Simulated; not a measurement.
**BH4 (doublet): BHLYP, wB97M-V, B2PLYP over a scan of the distance H1–H2 along a hydrogen transfer, cc-pVDZ**

How well do these functionals follow the top wave-function level for BH4 (doublet) over a scan of the distance H1–H2 along a hydrogen transfer?

Program: an electronic-structure code, Gaussian basis. Level of theory: cc-pVDZ, all electrons in the functionals, frozen cores in the correlation of double hybrids and RPA. These are calculated values, not measurements.

Plan: BHLYP, wB97M-V, B2PLYP, at 0.693 Å; 0.745 Å; 0.817 Å; 0.890 Å; 0.962 Å; 1.034 Å; 1.106 Å; 1.179 Å; 1.251 Å.

2 further runs of the same task are left out: 2 for a known fault of the program.

**1. The system**

The geometry derives from fragments relaxed apart (PBE0/def2-TZVP) and kept rigid, so it is no stationary point. A hydrogen atom is moved between rigid fragments.

5 atoms, charge 0, spin multiplicity 2.

Atoms are counted from 1 here; the program's logs count them from 0.

Bond lengths: H1–H2 0.745 Å, B3–H4 1.191 Å, B3–H5 1.191 Å. Angles: H4–B3–H5 129.4°.

Geometry (Å):

```xyz
5
BH4
H    -2.21192    0.00000    0.00000
H    -1.46692    0.00000    0.00000
B     0.20908    0.00000    0.00000
H     0.71815    0.00000    1.07701
H     0.71815    0.00000   -1.07701
```

No dispersion term is added; wB97M-V holds VV10 nonlocal correlation.

The geometry shown and the zero of energy belong to the point 0.745 Å. The yardstick, FCI, and other wave-function levels (R restricted, U unrestricted, valence and pair active spaces) come from earlier runs.

**2. BHLYP, 0.693 Å**

File in.yaml:

```yaml
crystal:
  periodic: [false, false, false]
  atoms:
    - {symbol: H, position_ang: [-2.208390, 0.000000, 0.000000]}
    - {symbol: H, position_ang: [-1.515390, 0.000000, 0.000000]}
    - {symbol: B, position_ang: [0.212610, 0.000000, 0.000000]}
    - {symbol: H, position_ang: [0.721683, 0.000000, 1.077008]}
    - {symbol: H, position_ang: [0.721683, 0.000000, -1.077008]}
basis:
  gaussian: {orbitals: cc-pVDZ}
magnetization: {spin_polarized: true, initial_magnetization: 1}
hamiltonian: {xc: {name: BHLYP}}
```

Run with:

```sh
dft run in.yaml --threads 1 --pin off --events-out ev --progress --plain --max-ram 4096MiB --backend cpu
```

The program printed, shortened:

```text
Functional definition: BHLYP
  name "BHLYP"
  cite "Becke, J. Chem. Phys. 98, 1372 (1993) doi:10.1063/1.464304"
  cite "Becke, Phys. Rev. A 38, 3098 (1988) doi:10.1103/PhysRevA.38.3098"
  cite "Lee, Yang & Parr, Phys. Rev. B 37, 785 (1988) doi:10.1103/PhysRevB.37.785"
[...]
302 factors; integrals over basis functions are off by at most 1.2e-3 eV
[...]
mean field -736.38225669 eV, -27.0615487957 hartree, gradient 2.0e-5 eV, S^2 0.755262; 1 other end points of the search recorded, 0 dependent functions left out
reference -736.38238764 eV, -27.0615536080 hartree; 5, 4 occupied and 29, 30 virtual orbitals, 302 factors
Total energy: -736.38238764 eV, -27.0615536080 hartree
```

It took 0.45 s on 1 thread of AMD EPYC 7R13, shared host.

From the report: ⟨S²⟩ of the determinant 0.755 (pure doublet: 0.75).

**3. BHLYP, 0.745 Å**

File in.yaml:

```yaml
crystal:
  periodic: [false, false, false]
  atoms:
    - {symbol: H, position_ang: [-2.211922, 0.000000, 0.000000]}
    - {symbol: H, position_ang: [-1.466922, 0.000000, 0.000000]}
    - {symbol: B, position_ang: [0.209078, 0.000000, 0.000000]}
    - {symbol: H, position_ang: [0.718151, 0.000000, 1.077008]}
    - {symbol: H, position_ang: [0.718152, 0.000000, -1.077008]}
basis:
  gaussian: {orbitals: cc-pVDZ}
magnetization: {spin_polarized: true, initial_magnetization: 1}
hamiltonian: {xc: {name: BHLYP}}
```

Same command.

The program printed, shortened:

```text
Functional definition: BHLYP
  name "BHLYP"
  cite "Becke, J. Chem. Phys. 98, 1372 (1993) doi:10.1063/1.464304"
  cite "Becke, Phys. Rev. A 38, 3098 (1988) doi:10.1103/PhysRevA.38.3098"
  cite "Lee, Yang & Parr, Phys. Rev. B 37, 785 (1988) doi:10.1103/PhysRevB.37.785"
[...]
302 factors; integrals over basis functions are off by at most 1.2e-3 eV
[...]
mean field -736.50743194 eV, -27.0661489011 hartree, gradient 2.3e-5 eV, S^2 0.756820; 1 other end points of the search recorded, 0 dependent functions left out
reference -736.50756580 eV, -27.0661538203 hartree; 5, 4 occupied and 29, 30 virtual orbitals, 302 factors
Total energy: -736.50756580 eV, -27.0661538203 hartree
```

Run time: 0.45 s. Hardware: 1 thread of AMD EPYC 7R13, shared host.

From the report: ⟨S²⟩ of the determinant 0.757 (pure doublet: 0.75).

**4. BHLYP, 0.817 Å**

File in.yaml:

```yaml
crystal:
  periodic: [false, false, false]
  atoms:
    - {symbol: H, position_ang: [-2.216811, 0.000000, 0.000000]}
    - {symbol: H, position_ang: [-1.399811, 0.000000, 0.000000]}
    - {symbol: B, position_ang: [0.204189, 0.000000, 0.000000]}
    - {symbol: H, position_ang: [0.713262, 0.000000, 1.077008]}
    - {symbol: H, position_ang: [0.713262, 0.000000, -1.077008]}
basis:
  gaussian: {orbitals: cc-pVDZ}
magnetization: {spin_polarized: true, initial_magnetization: 1}
hamiltonian: {xc: {name: BHLYP}}
```

Launched as before.

The program printed, shortened:

```text
Functional definition: BHLYP
  name "BHLYP"
  cite "Becke, J. Chem. Phys. 98, 1372 (1993) doi:10.1063/1.464304"
  cite "Becke, Phys. Rev. A 38, 3098 (1988) doi:10.1103/PhysRevA.38.3098"
  cite "Lee, Yang & Parr, Phys. Rev. B 37, 785 (1988) doi:10.1103/PhysRevB.37.785"
[...]
303 factors; integrals over basis functions are off by at most 1.1e-3 eV
[...]
mean field -736.56821355 eV, -27.0683825841 hartree, gradient 7.6e-6 eV, S^2 0.759390; 1 other end points of the search recorded, 0 dependent functions left out
reference -736.56835135 eV, -27.0683876482 hartree; 5, 4 occupied and 29, 30 virtual orbitals, 303 factors
Total energy: -736.56835135 eV, -27.0683876482 hartree
```

Wall time 0.45 s (1 thread of AMD EPYC 7R13, shared host).

From the report: ⟨S²⟩ of the determinant 0.759 (pure doublet: 0.75).

From 0.745 Å: -0.061 eV.

**5. BHLYP, 0.890 Å**

File in.yaml:

```yaml
crystal:
  periodic: [false, false, false]
  atoms:
    - {symbol: H, position_ang: [-2.221768, 0.000000, 0.000000]}
    - {symbol: H, position_ang: [-1.331768, 0.000000, 0.000000]}
    - {symbol: B, position_ang: [0.199232, 0.000000, 0.000000]}
    - {symbol: H, position_ang: [0.708305, 0.000000, 1.077008]}
    - {symbol: H, position_ang: [0.708305, 0.000000, -1.077008]}
basis:
  gaussian: {orbitals: cc-pVDZ}
magnetization: {spin_polarized: true, initial_magnetization: 1}
hamiltonian: {xc: {name: BHLYP}}
```

The command is unchanged.

The program printed, shortened:

```text
Functional definition: BHLYP
  name "BHLYP"
  cite "Becke, J. Chem. Phys. 98, 1372 (1993) doi:10.1063/1.464304"
  cite "Becke, Phys. Rev. A 38, 3098 (1988) doi:10.1103/PhysRevA.38.3098"
  cite "Lee, Yang & Parr, Phys. Rev. B 37, 785 (1988) doi:10.1103/PhysRevB.37.785"
[...]
303 factors; integrals over basis functions are off by at most 9.9e-4 eV
[...]
mean field -736.57876467 eV, -27.0687703305 hartree, gradient 2.7e-5 eV, S^2 0.761572; 1 other end points of the search recorded, 0 dependent functions left out
reference -736.57890539 eV, -27.0687755019 hartree; 5, 4 occupied and 29, 30 virtual orbitals, 303 factors
Total energy: -736.57890539 eV, -27.0687755019 hartree
```

It took 0.46 s on 1 thread of AMD EPYC 7R13, shared host.

From the report: ⟨S²⟩ of the determinant 0.762 (pure doublet: 0.75).

From 0.745 Å: -0.071 eV.

**6. BHLYP, 0.962 Å**

File in.yaml:

```yaml
crystal:
  periodic: [false, false, false]
  atoms:
    - {symbol: H, position_ang: [-2.226658, 0.000000, 0.000000]}
    - {symbol: H, position_ang: [-1.264658, 0.000000, 0.000000]}
    - {symbol: B, position_ang: [0.194342, 0.000000, 0.000000]}
    - {symbol: H, position_ang: [0.703415, 0.000000, 1.077008]}
    - {symbol: H, position_ang: [0.703416, 0.000000, -1.077008]}
basis:
  gaussian: {orbitals: cc-pVDZ}
magnetization: {spin_polarized: true, initial_magnetization: 1}
hamiltonian: {xc: {name: BHLYP}}
```

Launched as before.

The program printed, shortened:

```text
Functional definition: BHLYP
  name "BHLYP"
  cite "Becke, J. Chem. Phys. 98, 1372 (1993) doi:10.1063/1.464304"
  cite "Becke, Phys. Rev. A 38, 3098 (1988) doi:10.1103/PhysRevA.38.3098"
  cite "Lee, Yang & Parr, Phys. Rev. B 37, 785 (1988) doi:10.1103/PhysRevB.37.785"
[...]
303 factors; integrals over basis functions are off by at most 1.1e-3 eV
[...]
mean field -736.59410001 eV, -27.0693338939 hartree, gradient 2.6e-5 eV, S^2 0.762086; 1 other end points of the search recorded, 0 dependent functions left out
reference -736.59424215 eV, -27.0693391176 hartree; 5, 4 occupied and 29, 30 virtual orbitals, 303 factors
Total energy: -736.59424215 eV, -27.0693391176 hartree
```

It took 0.45 s on 1 thread of AMD EPYC 7R13, shared host.

From the report: ⟨S²⟩ of the determinant 0.762 (pure doublet: 0.75).

From 0.745 Å: -0.087 eV.

**7. BHLYP, 1.034 Å**

File in.yaml:

```yaml
crystal:
  periodic: [false, false, false]
  atoms:
    - {symbol: H, position_ang: [-2.231547, 0.000000, 0.000000]}
    - {symbol: H, position_ang: [-1.197547, 0.000000, 0.000000]}
    - {symbol: B, position_ang: [0.189453, 0.000000, 0.000000]}
    - {symbol: H, position_ang: [0.698526, 0.000000, 1.077008]}
    - {symbol: H, position_ang: [0.698526, 0.000000, -1.077008]}
basis:
  gaussian: {orbitals: cc-pVDZ}
magnetization: {spin_polarized: true, initial_magnetization: 1}
hamiltonian: {xc: {name: BHLYP}}
```

Same command.

The program printed, shortened:

```text
Functional definition: BHLYP
  name "BHLYP"
  cite "Becke, J. Chem. Phys. 98, 1372 (1993) doi:10.1063/1.464304"
  cite "Becke, Phys. Rev. A 38, 3098 (1988) doi:10.1103/PhysRevA.38.3098"
  cite "Lee, Yang & Parr, Phys. Rev. B 37, 785 (1988) doi:10.1103/PhysRevB.37.785"
[...]
303 factors; integrals over basis functions are off by at most 1.2e-3 eV
[...]
mean field -736.63441360 eV, -27.0708153910 hartree, gradient 2.4e-5 eV, S^2 0.760683; 1 other end points of the search recorded, 0 dependent functions left out
reference -736.63455624 eV, -27.0708206330 hartree; 5, 4 occupied and 29, 30 virtual orbitals, 303 factors
Total energy: -736.63455624 eV, -27.0708206330 hartree
```

Wall time 0.45 s (1 thread of AMD EPYC 7R13, shared host).

From the report: ⟨S²⟩ of the determinant 0.761 (pure doublet: 0.75).

From 0.745 Å: -0.127 eV.

**8. BHLYP, 1.106 Å**

File in.yaml:

```yaml
crystal:
  periodic: [false, false, false]
  atoms:
    - {symbol: H, position_ang: [-2.236436, 0.000000, 0.000000]}
    - {symbol: H, position_ang: [-1.130436, 0.000000, 0.000000]}
    - {symbol: B, position_ang: [0.184564, 0.000000, 0.000000]}
    - {symbol: H, position_ang: [0.693637, 0.000000, 1.077008]}
    - {symbol: H, position_ang: [0.693637, 0.000000, -1.077008]}
basis:
  gaussian: {orbitals: cc-pVDZ}
magnetization: {spin_polarized: true, initial_magnetization: 1}
hamiltonian: {xc: {name: BHLYP}}
```

Same command.

The program printed, shortened:

```text
Functional definition: BHLYP
  name "BHLYP"
  cite "Becke, J. Chem. Phys. 98, 1372 (1993) doi:10.1063/1.464304"
  cite "Becke, Phys. Rev. A 38, 3098 (1988) doi:10.1103/PhysRevA.38.3098"
  cite "Lee, Yang & Parr, Phys. Rev. B 37, 785 (1988) doi:10.1103/PhysRevB.37.785"
[...]
303 factors; integrals over basis functions are off by at most 1.2e-3 eV
[...]
mean field -736.68934291 eV, -27.0728340059 hartree, gradient 9.0e-5 eV, S^2 0.758274; 0 other end points of the search recorded, 0 dependent functions left out
reference -736.68948576 eV, -27.0728392556 hartree; 5, 4 occupied and 29, 30 virtual orbitals, 303 factors
Total energy: -736.68948576 eV, -27.0728392556 hartree
```

It took 0.39 s on 1 thread of AMD EPYC 7R13, shared host.

From the report: ⟨S²⟩ of the determinant 0.758 (pure doublet: 0.75).

From 0.745 Å: -0.182 eV.

**9. BHLYP, 1.179 Å**

File in.yaml:

```yaml
crystal:
  periodic: [false, false, false]
  atoms:
    - {symbol: H, position_ang: [-2.241394, 0.000000, 0.000000]}
    - {symbol: H, position_ang: [-1.062394, 0.000000, 0.000000]}
    - {symbol: B, position_ang: [0.179606, 0.000000, 0.000000]}
    - {symbol: H, position_ang: [0.688679, 0.000000, 1.077008]}
    - {symbol: H, position_ang: [0.688680, 0.000000, -1.077008]}
basis:
  gaussian: {orbitals: cc-pVDZ}
magnetization: {spin_polarized: true, initial_magnetization: 1}
hamiltonian: {xc: {name: BHLYP}}
```

The command is unchanged.

The program printed, shortened:

```text
Functional definition: BHLYP
  name "BHLYP"
  cite "Becke, J. Chem. Phys. 98, 1372 (1993) doi:10.1063/1.464304"
  cite "Becke, Phys. Rev. A 38, 3098 (1988) doi:10.1103/PhysRevA.38.3098"
  cite "Lee, Yang & Parr, Phys. Rev. B 37, 785 (1988) doi:10.1103/PhysRevB.37.785"
[...]
303 factors; integrals over basis functions are off by at most 1.5e-3 eV
[...]
mean field -736.72707620 eV, -27.0742206787 hartree, gradient 6.2e-5 eV, S^2 0.755892; 0 other end points of the search recorded, 0 dependent functions left out
reference -736.72721929 eV, -27.0742259374 hartree; 5, 4 occupied and 29, 30 virtual orbitals, 303 factors
Total energy: -736.72721929 eV, -27.0742259374 hartree
```

Run time: 0.39 s. Hardware: 1 thread of AMD EPYC 7R13, shared host.

From the report: ⟨S²⟩ of the determinant 0.756 (pure doublet: 0.75).

From 0.745 Å: -0.220 eV.

**10. BHLYP, 1.251 Å**

File in.yaml:

```yaml
crystal:
  periodic: [false, false, false]
  atoms:
    - {symbol: H, position_ang: [-2.246283, 0.000000, 0.000000]}
    - {symbol: H, position_ang: [-0.995283, 0.000000, 0.000000]}
    - {symbol: B, position_ang: [0.174717, 0.000000, 0.000000]}
    - {symbol: H, position_ang: [0.683790, 0.000000, 1.077008]}
    - {symbol: H, position_ang: [0.683790, 0.000000, -1.077008]}
basis:
  gaussian: {orbitals: cc-pVDZ}
magnetization: {spin_polarized: true, initial_magnetization: 1}
hamiltonian: {xc: {name: BHLYP}}
```

Launched as before.

The program printed, shortened:

```text
Functional definition: BHLYP
  name "BHLYP"
  cite "Becke, J. Chem. Phys. 98, 1372 (1993) doi:10.1063/1.464304"
  cite "Becke, Phys. Rev. A 38, 3098 (1988) doi:10.1103/PhysRevA.38.3098"
  cite "Lee, Yang & Parr, Phys. Rev. B 37, 785 (1988) doi:10.1103/PhysRevB.37.785"
[...]
305 factors; integrals over basis functions are off by at most 1.2e-3 eV
[...]
mean field -736.70006148 eV, -27.0732279061 hartree, gradient 3.7e-5 eV, S^2 0.754096; 0 other end points of the search recorded, 0 dependent functions left out
reference -736.70020489 eV, -27.0732331763 hartree; 5, 4 occupied and 29, 30 virtual orbitals, 305 factors
Total energy: -736.70020489 eV, -27.0732331763 hartree
```

It took 0.39 s on 1 thread of AMD EPYC 7R13, shared host.

From the report: ⟨S²⟩ of the determinant 0.754 (pure doublet: 0.75).

From 0.745 Å: -0.193 eV.

**11. wB97M-V, 0.693 Å**

File in.yaml:

```yaml
crystal:
  periodic: [false, false, false]
  atoms:
    - {symbol: H, position_ang: [-2.208390, 0.000000, 0.000000]}
    - {symbol: H, position_ang: [-1.515390, 0.000000, 0.000000]}
    - {symbol: B, position_ang: [0.212610, 0.000000, 0.000000]}
    - {symbol: H, position_ang: [0.721683, 0.000000, 1.077008]}
    - {symbol: H, position_ang: [0.721683, 0.000000, -1.077008]}
basis:
  gaussian: {orbitals: cc-pVDZ}
magnetization: {spin_polarized: true, initial_magnetization: 1}
hamiltonian: {xc: {name: wB97M-V}}
output: {forces: true, orbitals: {seedname: orbitals}}
```

The command is unchanged.

The program printed:

```text
Functional definition: wB97M-V
  name "wB97M-V"
  cite "Mardirossian & Head-Gordon, J. Chem. Phys. 144, 214110 (2016) doi:10.1063/1.4952647"
  cite "Becke, J. Chem. Phys. 107, 8554 (1997) doi:10.1063/1.475007"
  cite "Vydrov & Van Voorhis, J. Chem. Phys. 133, 244103 (2010) doi:10.1063/1.3521275"
  # Of w^i u^j: cxij and so on, Table III.
  parameter omega = 0.3/bohr
  parameter cx = 0.15
  parameter cx01 = 1.007
  parameter cx10 = 0.259
  parameter css00 = 0.443
  parameter css04 = -1.437
  parameter css10 = -4.535
  parameter css20 = -3.390
  parameter css43 = 4.278
  parameter cos00 = 1.000
  parameter cos10 = 1.358
  parameter cos20 = 2.924
  parameter cos21 = -8.812
  parameter cos60 = -1.390
  parameter cos61 = 9.142
  parameter b = 6.0
  parameter c = 0.01
  gx(w, u) = 1 - cx + cx01*u + cx10*w
  gss(w, u) = css00 + css04*u^4 + css10*w + css20*w^2 + css43*w^4*u^3
  gos(w, u) = cos00 + cos10*w + (cos20 + cos21*u)*w^2 + (cos60 + cos61*u)*w^6
  exchange = spin_sum(e_x_unif_sr(omega)*gx(b97_w, b97_u_x)) + cx*exact_x_sr(omega) + exact_x_lr(omega)
  correlation = spin_sum(e_c_pw_mod_same_spin*gss(b97_w, b97_u_same))
      + integral(e_c_pw_mod_opposite_spin*gos(b97_w_opposite, b97_u_opposite)) + vv10(b, c)
302 factors; integrals over basis functions are off by at most 1.2e-3 eV
126 factors; integrals over basis functions are off by at most 1.3e-5 eV
mean field evaluation 1: about -735.3849 eV, gradient 4.7e0 eV
mean field evaluation 2: about -735.5835 eV, gradient 1.1e0 eV
mean field evaluation 4: about -735.6050 eV, gradient 8.9e-2 eV
mean field evaluation 8: about -735.6053 eV, gradient 5.9e-3 eV
mean field evaluation 16: about -735.5552 eV, gradient 1.1e0 eV
mean field -735.60532483 eV, -27.0329970764 hartree, gradient 1.1e-5 eV, S^2 0.751947; 1 other end points of the search recorded, 0 dependent functions left out
the calculation of the forces begins
reference -735.60535746 eV, -27.0329982753 hartree; 5, 4 occupied and 29, 30 virtual orbitals, 302 factors
Total energy: -735.60535746 eV, -27.0329982753 hartree
Atom 0 at    -2.208390     0.000000     0.000000 Å, force    -4.721374     0.000000     0.000000 eV/Å
Atom 1 at    -1.515390     0.000000     0.000000 Å, force     3.671137     0.000000    -0.000000 eV/Å
Atom 2 at     0.212610     0.000000     0.000000 Å, force     0.703126    -0.000000     0.000000 eV/Å
Atom 3 at     0.721683     0.000000     1.077008 Å, force     0.173555     0.000000     0.172655 eV/Å
Atom 4 at     0.721683     0.000000    -1.077008 Å, force     0.173555     0.000000    -0.172655 eV/Å
Dipole moment:     0.095360     0.000000    -0.000000 e Å
```

It took 1.7 s on 1 thread of AMD EPYC 7R13, shared host.

From the report: ⟨S²⟩ of the determinant 0.752 (pure doublet: 0.75).

[end of part 1 of 3]
